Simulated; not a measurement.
# Si2H5 (doublet): PBE, r2SCAN, PBE0, B3LYP, wB97M-V over a scan of the distance Si1–H5 along a hydrogen transfer, cc-pVDZ, part 2 of 3

Gaussian basis; cc-pVDZ, all electrons in the functionals. The steps go on from the part before.

## (13) PBE0, 1.607 Å

File in.yaml:

```yaml
crystal:
  periodic: [false, false, false]
  atoms:
    - {symbol: Si, position_ang: [-1.807078, 0.024363, 0.000001]}
    - {symbol: H, position_ang: [-2.301950, 1.424071, 0.000001]}
    - {symbol: H, position_ang: [-2.301949, -0.675491, 1.212183]}
    - {symbol: H, position_ang: [-2.301950, -0.675491, -1.212182]}
    - {symbol: H, position_ang: [-0.200078, 0.024363, 0.000000]}
    - {symbol: Si, position_ang: [1.976922, 0.024363, -0.000001]}
    - {symbol: H, position_ang: [2.373356, -1.455151, -0.000001]}
basis:
  gaussian: {orbitals: cc-pVDZ}
magnetization: {spin_polarized: true, initial_magnetization: 1}
hamiltonian: {xc: {name: PBE0}}
output: {orbitals: {seedname: orbitals}}
```

Run with:

```sh
$ dft run in.yaml --threads 1 --pin off --events-out ev --progress --plain --max-ram 4096MiB --backend cpu
```

Output, cut to the lines that bear on the results:

```text
Functional definition: PBE0
  name "PBE0"
  cite "Adamo & Barone, J. Chem. Phys. 110, 6158 (1999) doi:10.1063/1.478522"
  cite "Perdew, Burke & Ernzerhof, Phys. Rev. Lett. 77, 3865 (1996) doi:10.1103/PhysRevLett.77.3865"
  parent pbe
[...]
582 factors; integrals over basis functions are off by at most 1.6e-3 eV
[...]
mean field -15826.24793178 eV, -581.6038840768 hartree, gradient 5.0e-6 eV, S^2 0.756208; 4 other end points of the search recorded, 0 dependent functions left out
reference -15826.24796144 eV, -581.6038851668 hartree; 17, 16 occupied and 44, 45 virtual orbitals, 582 factors
Total energy: -15826.24796144 eV, -581.6038851668 hartree
```

Run time: 4.4 s. Hardware: 1 thread of AMD EPYC 7R13, shared host.

From the report: ⟨S²⟩ of the determinant 0.756 (pure doublet: 0.75).

From 1.485 Å: +0.5 kcal/mol.

The fields below are evaluated on a grid from the run's orbitals.

Frontier orbitals at PBE0/cc-pVDZ (alpha spin), with the share of their density that lies nearest to each atom:

```tsv
orbital	energy (eV)	lies on
HOMO-1	-7.28	Si6 55 %; H7 34 %; H5 7 %
HOMO	-5.18	Si6 79 %; H7 13 %; H5 7 %
LUMO	-2.77	Si6 56 %; H5 19 %; H7 11 %
```

ELF in a plane through or near 5 of the atoms.

Ten even steps from ' ' (0.00) to '@' (1.00):
```
                                                        
                                                        
            ..::--::..                                  
          ::++####**--          ..++##**::              
        ..++%%@@@@%%**..        ++@@@@@@@@--            
        ::**%%@@@@@@##::      ..##@@@@@@@@%%..          
        ..++##--==%%##::..::::::%%@@@@@@@@%%..          
          --..++++::**--##@@##==##@@@@@@@@##..          
        ..::  ****  ==**@@@@@@--..::%%@@%%--            
      ..==%%**......::##@@@@@@..%%**..==::              
      --%%@@@@##==....##@@@@@@::####..::                
    ..##@@@@@@@@%%..  ==@@%%**..  ..--::                
    ..%%@@@@@@@@%%::    ----::::--====::                
      **@@@@@@@@##..          ..::::::..                
      ::##@@@@@@++              ......                  
        ..==++==..                                      
                                                        
                                                        
                                                        
                                                        
```
The map spans 11.6 Å across and 7.7 Å up, centred on the molecule. Atoms in the plane (x, y in Å): Si1 (1.2, 0.0), H2 (1.9, 1.2), H5 (-0.4, 0.3), Si6 (-2.5, 0.7), H7 (-3.2, -0.6).

On the surface of density 0.002 e/bohr³ the electrostatic potential runs from -0.63 to 1.71 V.

The spin density lies nearest to Si6 79 %; H7 13 %; H5 7 %.

## (14) PBE0, 1.853 Å

File in.yaml:

```yaml
crystal:
  periodic: [false, false, false]
  atoms:
    - {symbol: Si, position_ang: [-1.811129, 0.024363, 0.000001]}
    - {symbol: H, position_ang: [-2.306001, 1.424071, 0.000001]}
    - {symbol: H, position_ang: [-2.306000, -0.675491, 1.212183]}
    - {symbol: H, position_ang: [-2.306001, -0.675491, -1.212182]}
    - {symbol: H, position_ang: [0.041871, 0.024363, 0.000000]}
    - {symbol: Si, position_ang: [1.972871, 0.024363, -0.000001]}
    - {symbol: H, position_ang: [2.369306, -1.455151, -0.000001]}
basis:
  gaussian: {orbitals: cc-pVDZ}
magnetization: {spin_polarized: true, initial_magnetization: 1}
hamiltonian: {xc: {name: PBE0}}
output: {orbitals: {seedname: orbitals}}
```

Same command.

Output, cut to the lines that bear on the results:

```text
Functional definition: PBE0
  name "PBE0"
  cite "Adamo & Barone, J. Chem. Phys. 110, 6158 (1999) doi:10.1063/1.478522"
  cite "Perdew, Burke & Ernzerhof, Phys. Rev. Lett. 77, 3865 (1996) doi:10.1103/PhysRevLett.77.3865"
  parent pbe
[...]
584 factors; integrals over basis functions are off by at most 1.9e-3 eV
[...]
mean field -15825.84701186 eV, -581.5891505414 hartree, gradient 2.6e-6 eV, S^2 0.758105; 4 other end points of the search recorded, 0 dependent functions left out
reference -15825.84704141 eV, -581.5891516274 hartree; 17, 16 occupied and 44, 45 virtual orbitals, 584 factors
Total energy: -15825.84704141 eV, -581.5891516274 hartree
```

It took 5.5 s on 1 thread of AMD EPYC 7R13, shared host.

From the report: ⟨S²⟩ of the determinant 0.758 (pure doublet: 0.75).

From 1.485 Å: +9.8 kcal/mol.

## (15) PBE0, 2.098 Å

File in.yaml:

```yaml
crystal:
  periodic: [false, false, false]
  atoms:
    - {symbol: Si, position_ang: [-1.815163, 0.024363, 0.000001]}
    - {symbol: H, position_ang: [-2.310035, 1.424071, 0.000001]}
    - {symbol: H, position_ang: [-2.310034, -0.675491, 1.212183]}
    - {symbol: H, position_ang: [-2.310035, -0.675491, -1.212182]}
    - {symbol: H, position_ang: [0.282837, 0.024363, 0.000000]}
    - {symbol: Si, position_ang: [1.968837, 0.024363, -0.000001]}
    - {symbol: H, position_ang: [2.365271, -1.455151, -0.000001]}
basis:
  gaussian: {orbitals: cc-pVDZ}
magnetization: {spin_polarized: true, initial_magnetization: 1}
hamiltonian: {xc: {name: PBE0}}
output: {orbitals: {seedname: orbitals}}
```

Launched as before.

Output, cut to the lines that bear on the results:

```text
Functional definition: PBE0
  name "PBE0"
  cite "Adamo & Barone, J. Chem. Phys. 110, 6158 (1999) doi:10.1063/1.478522"
  cite "Perdew, Burke & Ernzerhof, Phys. Rev. Lett. 77, 3865 (1996) doi:10.1103/PhysRevLett.77.3865"
  parent pbe
[...]
583 factors; integrals over basis functions are off by at most 1.5e-3 eV
[...]
mean field -15825.40060613 eV, -581.5727454335 hartree, gradient 8.8e-6 eV, S^2 0.905111; 7 other end points of the search recorded, 0 dependent functions left out
reference -15825.40063669 eV, -581.5727465566 hartree; 17, 16 occupied and 44, 45 virtual orbitals, 583 factors
Total energy: -15825.40063669 eV, -581.5727465566 hartree
```

Run time: 8 s. Hardware: 1 thread of AMD EPYC 7R13, shared host.

From the report: ⟨S²⟩ of the determinant 0.905 (pure doublet: 0.75).

From 1.485 Å: +20.1 kcal/mol.

The fields below are evaluated on a grid from the run's orbitals.

Frontier orbitals at PBE0/cc-pVDZ (alpha spin), with the share of their density that lies nearest to each atom:

```tsv
orbital	energy (eV)	lies on
HOMO	-5.10	Si6 38 %; Si1 21 %; H5 18 %
LUMO	-3.21	Si6 62 %; H5 15 %; H7 11 %
```

ELF in a plane through or near 5 of the atoms.

Ten even steps from ' ' (0.00) to '@' (1.00):
```
                                                        
            ........                                    
          ::==++++--..                                  
      ..==##%%%%%%##--          ..==****::              
      --##@@@@@@@@%%++..        ++@@@@@@%%++            
    ..++%%@@@@@@@@@@**::      ::##@@@@@@@@%%::          
    ..++%%@@@@##==####==--....--%%@@@@@@@@@@--          
      --**%%::--++..##%%%%++==**%%@@@@@@@@%%::          
      ..--++  ++**--%%@@@@%%##--::::%%@@##==..          
      ..==##++......%%@@@@%%##..%%**..==::..            
      ::##@@@@%%++==##@@@@####::####..::..              
      **@@@@@@@@@@==--++++++**::  ..--::..              
    ..##@@@@@@@@@@--......::------==--::..              
      ++@@@@@@@@%%--        ....::::::..                
      ::%%@@@@@@##::            ......                  
        ::==++++::                                      
                                                        
                                                        
                                                        
                                                        
```
The map spans 11.5 Å across and 7.7 Å up, centred on the molecule. Atoms in the plane (x, y in Å): Si1 (1.2, 0.0), H2 (2.0, 1.3), H5 (-0.8, 0.4), Si6 (-2.5, 0.7), H7 (-3.1, -0.7).

log10 of the density (e/Å³) in the same plane.

Ten even steps from '0' (-4.0) to '9' (1.8):
```
0000011111000000000000000000
0000122222210000011100000000
0001223332221001111111000000
0012333443322112233322100000
0122344554433223344433210000
0123455555543334455543210000
0123456666554444566654210000
0123456786665555667654320000
0123456897666656666654321000
0123456676666666996543321000
0123566665566567996543221000
0123567665555556665543210000
0123456654434445555433210000
0023445543333344454432210000
0012344433222333444332100000
0001223322111222333221100000
0000111111000111222110000000
0000000000000000111000000000
0000000000000000000000000000
0000000000000000000000000000
```
The map spans 11.5 Å across and 7.7 Å up, centred on the molecule. Atoms in the plane (x, y in Å): Si1 (1.2, 0.0), H2 (2.0, 1.3), H5 (-0.8, 0.4), Si6 (-2.5, 0.7), H7 (-3.1, -0.7).

On the surface of density 0.002 e/bohr³ the electrostatic potential runs from -0.62 to 1.60 V.

The spin density lies nearest to Si6 44 %; Si1 21 %; H5 16 %; H7 7 %.

## (16) PBE0, 2.344 Å

File in.yaml:

```yaml
crystal:
  periodic: [false, false, false]
  atoms:
    - {symbol: Si, position_ang: [-1.819214, 0.024363, 0.000001]}
    - {symbol: H, position_ang: [-2.314086, 1.424071, 0.000001]}
    - {symbol: H, position_ang: [-2.314085, -0.675491, 1.212184]}
    - {symbol: H, position_ang: [-2.314086, -0.675491, -1.212182]}
    - {symbol: H, position_ang: [0.524786, 0.024363, 0.000000]}
    - {symbol: Si, position_ang: [1.964786, 0.024363, -0.000001]}
    - {symbol: H, position_ang: [2.361220, -1.455151, -0.000001]}
basis:
  gaussian: {orbitals: cc-pVDZ}
magnetization: {spin_polarized: true, initial_magnetization: 1}
hamiltonian: {xc: {name: PBE0}}
output: {forces: true, orbitals: {seedname: orbitals}}
```

Same command.

Output, cut to the lines that bear on the results:

```text
Functional definition: PBE0
  name "PBE0"
  cite "Adamo & Barone, J. Chem. Phys. 110, 6158 (1999) doi:10.1063/1.478522"
  cite "Perdew, Burke & Ernzerhof, Phys. Rev. Lett. 77, 3865 (1996) doi:10.1103/PhysRevLett.77.3865"
  parent pbe
[...]
582 factors; integrals over basis functions are off by at most 1.3e-3 eV
[...]
mean field -15825.20153369 eV, -581.5654296561 hartree, gradient 3.3e-5 eV, S^2 1.008522; 7 other end points of the search recorded, 0 dependent functions left out
[...]
WARN: the results are in doubt because the forces break the atoms' symmetry
[...]
Atom 3 at    -2.314086    -0.675491    -1.212182 Å, force    -0.011501    -0.159087    -0.277859 eV/Å
Atom 4 at     0.524786     0.024363     0.000000 Å, force    -2.106820    -0.414217    -0.241169 eV/Å
Atom 5 at     1.964786     0.024363    -0.000001 Å, force     2.745666     0.539396     0.126660 eV/Å
Atom 6 at     2.361220    -1.455151    -0.000001 Å, force    -0.414439    -0.111125     0.000050 eV/Å
Dipole moment:     0.062427    -0.076966    -0.028463 e Å
In doubt: the forces break the atoms' symmetry
```

Wall time 6.5 s (1 thread of AMD EPYC 7R13, shared host).

From the report: ⟨S²⟩ of the determinant 1.009 (pure doublet: 0.75). The program marks this result as in doubt; its last lines say why.

From 1.485 Å: +24.7 kcal/mol.

## (17) B3LYP, 1.485 Å

File in.yaml:

```yaml
crystal:
  periodic: [false, false, false]
  atoms:
    - {symbol: Si, position_ang: [-1.805063, 0.024363, 0.000001]}
    - {symbol: H, position_ang: [-2.299935, 1.424071, 0.000001]}
    - {symbol: H, position_ang: [-2.299934, -0.675491, 1.212183]}
    - {symbol: H, position_ang: [-2.299935, -0.675491, -1.212182]}
    - {symbol: H, position_ang: [-0.320448, 0.024363, 0.000000]}
    - {symbol: Si, position_ang: [1.978937, 0.024363, -0.000001]}
    - {symbol: H, position_ang: [2.375372, -1.455151, -0.000001]}
basis:
  gaussian: {orbitals: cc-pVDZ}
magnetization: {spin_polarized: true, initial_magnetization: 1}
hamiltonian: {xc: {name: B3LYP}}
```

The command is unchanged.

Output, cut to the lines that bear on the results:

```text
Functional definition: B3LYP
  name "B3LYP"
  cite "Stephens, Devlin, Chabalowski & Frisch, J. Phys. Chem. 98, 11623 (1994) doi:10.1021/j100096a001"
  cite "Becke, Phys. Rev. A 38, 3098 (1988) doi:10.1103/PhysRevA.38.3098"
  cite "Lee, Yang & Parr, Phys. Rev. B 37, 785 (1988) doi:10.1103/PhysRevB.37.785"
  cite "Vosko, Wilk & Nusair, Can. J. Phys. 58, 1200 (1980) doi:10.1139/p80-159"
[...]
582 factors; integrals over basis functions are off by at most 1.3e-3 eV
[...]
mean field -15834.48172904 eV, -581.9064705451 hartree, gradient 8.1e-6 eV, S^2 0.754287; 5 other end points of the search recorded, 0 dependent functions left out
reference -15834.48199689 eV, -581.9064803885 hartree; 17, 16 occupied and 44, 45 virtual orbitals, 582 factors
Total energy: -15834.48199689 eV, -581.9064803885 hartree
```

It took 4.9 s on 1 thread of AMD EPYC 7R13, shared host.

From the report: ⟨S²⟩ of the determinant 0.754 (pure doublet: 0.75).

## (18) B3LYP, 1.607 Å

File in.yaml:

```yaml
crystal:
  periodic: [false, false, false]
  atoms:
    - {symbol: Si, position_ang: [-1.807078, 0.024363, 0.000001]}
    - {symbol: H, position_ang: [-2.301950, 1.424071, 0.000001]}
    - {symbol: H, position_ang: [-2.301949, -0.675491, 1.212183]}
    - {symbol: H, position_ang: [-2.301950, -0.675491, -1.212182]}
    - {symbol: H, position_ang: [-0.200078, 0.024363, 0.000000]}
    - {symbol: Si, position_ang: [1.976922, 0.024363, -0.000001]}
    - {symbol: H, position_ang: [2.373356, -1.455151, -0.000001]}
basis:
  gaussian: {orbitals: cc-pVDZ}
magnetization: {spin_polarized: true, initial_magnetization: 1}
hamiltonian: {xc: {name: B3LYP}}
```

Same command.

Output, cut to the lines that bear on the results:

```text
Functional definition: B3LYP
  name "B3LYP"
  cite "Stephens, Devlin, Chabalowski & Frisch, J. Phys. Chem. 98, 11623 (1994) doi:10.1021/j100096a001"
  cite "Becke, Phys. Rev. A 38, 3098 (1988) doi:10.1103/PhysRevA.38.3098"
  cite "Lee, Yang & Parr, Phys. Rev. B 37, 785 (1988) doi:10.1103/PhysRevB.37.785"
  cite "Vosko, Wilk & Nusair, Can. J. Phys. 58, 1200 (1980) doi:10.1139/p80-159"
[...]
582 factors; integrals over basis functions are off by at most 1.6e-3 eV
[...]
mean field -15834.44399838 eV, -581.9050839689 hartree, gradient 1.2e-5 eV, S^2 0.754337; 4 other end points of the search recorded, 0 dependent functions left out
reference -15834.44426577 eV, -581.9050937954 hartree; 17, 16 occupied and 44, 45 virtual orbitals, 582 factors
Total energy: -15834.44426577 eV, -581.9050937954 hartree
```

Wall time 4 s (1 thread of AMD EPYC 7R13, shared host).

From the report: ⟨S²⟩ of the determinant 0.754 (pure doublet: 0.75).

From 1.485 Å: +0.9 kcal/mol.

## (19) B3LYP, 1.853 Å

File in.yaml:

```yaml
crystal:
  periodic: [false, false, false]
  atoms:
    - {symbol: Si, position_ang: [-1.811129, 0.024363, 0.000001]}
    - {symbol: H, position_ang: [-2.306001, 1.424071, 0.000001]}
    - {symbol: H, position_ang: [-2.306000, -0.675491, 1.212183]}
    - {symbol: H, position_ang: [-2.306001, -0.675491, -1.212182]}
    - {symbol: H, position_ang: [0.041871, 0.024363, 0.000000]}
    - {symbol: Si, position_ang: [1.972871, 0.024363, -0.000001]}
    - {symbol: H, position_ang: [2.369306, -1.455151, -0.000001]}
basis:
  gaussian: {orbitals: cc-pVDZ}
magnetization: {spin_polarized: true, initial_magnetization: 1}
hamiltonian: {xc: {name: B3LYP}}
```

Same command.

Output, cut to the lines that bear on the results:

```text
Functional definition: B3LYP
  name "B3LYP"
  cite "Stephens, Devlin, Chabalowski & Frisch, J. Phys. Chem. 98, 11623 (1994) doi:10.1021/j100096a001"
  cite "Becke, Phys. Rev. A 38, 3098 (1988) doi:10.1103/PhysRevA.38.3098"
  cite "Lee, Yang & Parr, Phys. Rev. B 37, 785 (1988) doi:10.1103/PhysRevB.37.785"
  cite "Vosko, Wilk & Nusair, Can. J. Phys. 58, 1200 (1980) doi:10.1139/p80-159"
[...]
584 factors; integrals over basis functions are off by at most 1.9e-3 eV
[...]
mean field -15834.02326074 eV, -581.8896221457 hartree, gradient 4.0e-6 eV, S^2 0.755204; 6 other end points of the search recorded, 0 dependent functions left out
reference -15834.02352723 eV, -581.8896319392 hartree; 17, 16 occupied and 44, 45 virtual orbitals, 584 factors
Total energy: -15834.02352723 eV, -581.8896319392 hartree
```

Wall time 6 s (1 thread of AMD EPYC 7R13, shared host).

From the report: ⟨S²⟩ of the determinant 0.755 (pure doublet: 0.75).

From 1.485 Å: +10.6 kcal/mol.

## (20) B3LYP, 2.098 Å

File in.yaml:

```yaml
crystal:
  periodic: [false, false, false]
  atoms:
    - {symbol: Si, position_ang: [-1.815163, 0.024363, 0.000001]}
    - {symbol: H, position_ang: [-2.310035, 1.424071, 0.000001]}
    - {symbol: H, position_ang: [-2.310034, -0.675491, 1.212183]}
    - {symbol: H, position_ang: [-2.310035, -0.675491, -1.212182]}
    - {symbol: H, position_ang: [0.282837, 0.024363, 0.000000]}
    - {symbol: Si, position_ang: [1.968837, 0.024363, -0.000001]}
    - {symbol: H, position_ang: [2.365271, -1.455151, -0.000001]}
basis:
  gaussian: {orbitals: cc-pVDZ}
magnetization: {spin_polarized: true, initial_magnetization: 1}
hamiltonian: {xc: {name: B3LYP}}
```

Same command.

Output, cut to the lines that bear on the results:

```text
Functional definition: B3LYP
  name "B3LYP"
  cite "Stephens, Devlin, Chabalowski & Frisch, J. Phys. Chem. 98, 11623 (1994) doi:10.1021/j100096a001"
  cite "Becke, Phys. Rev. A 38, 3098 (1988) doi:10.1103/PhysRevA.38.3098"
  cite "Lee, Yang & Parr, Phys. Rev. B 37, 785 (1988) doi:10.1103/PhysRevB.37.785"
  cite "Vosko, Wilk & Nusair, Can. J. Phys. 58, 1200 (1980) doi:10.1139/p80-159"
[...]
583 factors; integrals over basis functions are off by at most 1.5e-3 eV
[...]
mean field -15833.59017681 eV, -581.8737066047 hartree, gradient 1.5e-5 eV, S^2 0.829594; 9 other end points of the search recorded, 0 dependent functions left out
reference -15833.59045080 eV, -581.8737166738 hartree; 17, 16 occupied and 44, 45 virtual orbitals, 583 factors
Total energy: -15833.59045080 eV, -581.8737166738 hartree
```

It took 8.5 s on 1 thread of AMD EPYC 7R13, shared host.

From the report: ⟨S²⟩ of the determinant 0.830 (pure doublet: 0.75).

From 1.485 Å: +20.6 kcal/mol.

## (21) B3LYP, 2.344 Å

File in.yaml:

```yaml
crystal:
  periodic: [false, false, false]
  atoms:
    - {symbol: Si, position_ang: [-1.819214, 0.024363, 0.000001]}
    - {symbol: H, position_ang: [-2.314086, 1.424071, 0.000001]}
    - {symbol: H, position_ang: [-2.314085, -0.675491, 1.212184]}
    - {symbol: H, position_ang: [-2.314086, -0.675491, -1.212182]}
    - {symbol: H, position_ang: [0.524786, 0.024363, 0.000000]}
    - {symbol: Si, position_ang: [1.964786, 0.024363, -0.000001]}
    - {symbol: H, position_ang: [2.361220, -1.455151, -0.000001]}
basis:
  gaussian: {orbitals: cc-pVDZ}
magnetization: {spin_polarized: true, initial_magnetization: 1}
hamiltonian: {xc: {name: B3LYP}}
```

The command is unchanged.

Output, cut to the lines that bear on the results:

```text
Functional definition: B3LYP
  name "B3LYP"
  cite "Stephens, Devlin, Chabalowski & Frisch, J. Phys. Chem. 98, 11623 (1994) doi:10.1021/j100096a001"
  cite "Becke, Phys. Rev. A 38, 3098 (1988) doi:10.1103/PhysRevA.38.3098"
  cite "Lee, Yang & Parr, Phys. Rev. B 37, 785 (1988) doi:10.1103/PhysRevB.37.785"
  cite "Vosko, Wilk & Nusair, Can. J. Phys. 58, 1200 (1980) doi:10.1139/p80-159"
[...]
582 factors; integrals over basis functions are off by at most 1.3e-3 eV
[...]
mean field -15833.38829166 eV, -581.8662874626 hartree, gradient 1.5e-5 eV, S^2 0.863400; 9 other end points of the search recorded, 0 dependent functions left out
reference -15833.38856826 eV, -581.8662976274 hartree; 17, 16 occupied and 44, 45 virtual orbitals, 582 factors
Total energy: -15833.38856826 eV, -581.8662976274 hartree
```

Wall time 7 s (1 thread of AMD EPYC 7R13, shared host).

From the report: ⟨S²⟩ of the determinant 0.863 (pure doublet: 0.75).

From 1.485 Å: +25.2 kcal/mol.

(Continued in part 3 of 3.)
